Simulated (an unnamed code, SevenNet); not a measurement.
**How well does each level of theory give the lattice parameter c of 2H MoTe₂?**

Reference value: 13.974 Å (measured, 300 K, not corrected to a static lattice; as tabulated in arXiv:1605.07067).

**Question.** What do SevenNet-l3i5, LDA, PBE, PBEsol+SOC, RPBE, PBE-D4, r²SCAN+SOC, r²SCAN-D4, HSE06-D3(BJ) give, and how far is each from the reference?

**Answer.** 
| level (code) | value (Å) | difference (%) |
|---|---|---|
| SevenNet-l3i5 | 15.237 | +9.04 |
| LDA (unnamed code) | 13.772 | -1.45 |
| PBE (unnamed code) | 15.342 | +9.79 |
| PBEsol+SOC (unnamed code) | 13.996 | +0.16 |
| RPBE (unnamed code) | 19.064 | +36 |
| PBE-D4 (unnamed code) | 13.730 | -1.75 |
| r²SCAN+SOC (unnamed code) | 14.713 | +5.29 |
| r²SCAN-D4 (unnamed code) | 14.251 | +1.98 |
| HSE06-D3(BJ) (unnamed code) | 13.435 | -3.86 |

The reference is not for a static lattice or low temperature, so close values are not ranked against it. Off by more than 1.75 %, or 2.45 % on the side where a correction would as a rule narrow the miss (bounds picked here): RPBE (+36 %), PBE (+9.79 %), SevenNet-l3i5 (+9.04 %), r²SCAN+SOC (+5.29 %), HSE06-D3(BJ) (-3.86 %), r²SCAN-D4 (+1.98 %).

The reference isn't brought to a static lattice, while the calculations are for one, so the differences are not the levels' errors alone.  LDA: LDA has no dispersion term either, though it tends to give short spacings of layers, chains or molecules. PBE, RPBE, r²SCAN+SOC: for a layered or molecular solid the relaxed cell lies over 5 % above the published volume, where the minimum can be shallow. RPBE hardly binds the layers: its pressure stays near 0.001 GPa from 35.5 to 36.2 Å³/atom, so its c of about 19 Å is only loosely fixed. PBE, PBEsol+SOC, RPBE, r²SCAN+SOC: the cell comes from a level without a dispersion term, which matters for the spacing of layers, chains or molecules. Cutoffs and k meshes differ between the levels. The unnamed code's density-functional and Hartree–Fock values are scalar-relativistic unless marked +SOC, with PAW data made under PBE.

Machine-learned potentials (SevenNet-l3i5) are trained on DFT data: a solid inside that data is no test of them.

Differences are worked out from the printed values.

The unnamed code is a first-principles code.
